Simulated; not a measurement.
**Question.** Ba (bcc (W type), Im-3m) is relaxed with the unnamed program at the PBEsol level (PAW). What lattice parameters of the conventional cell result?

**Answer.** a = 4.877 Å.

Measured, for comparison: a (Å) 4.995 [static lattice; 0 K; as given in Gábor I. Csonka, John P. Perdew, Adrienn Ruzsinszky et al., Physical Review B (2009), arXiv:0903.4037] against 4.877. The calculation is for a static lattice.

The PBEsol relaxation kept the symmetry of its start. Scalar-relativistic: spin–orbit coupling is off unless named, which matters more the heavier the elements.

Potentials: the later of the program's two PAW sets.
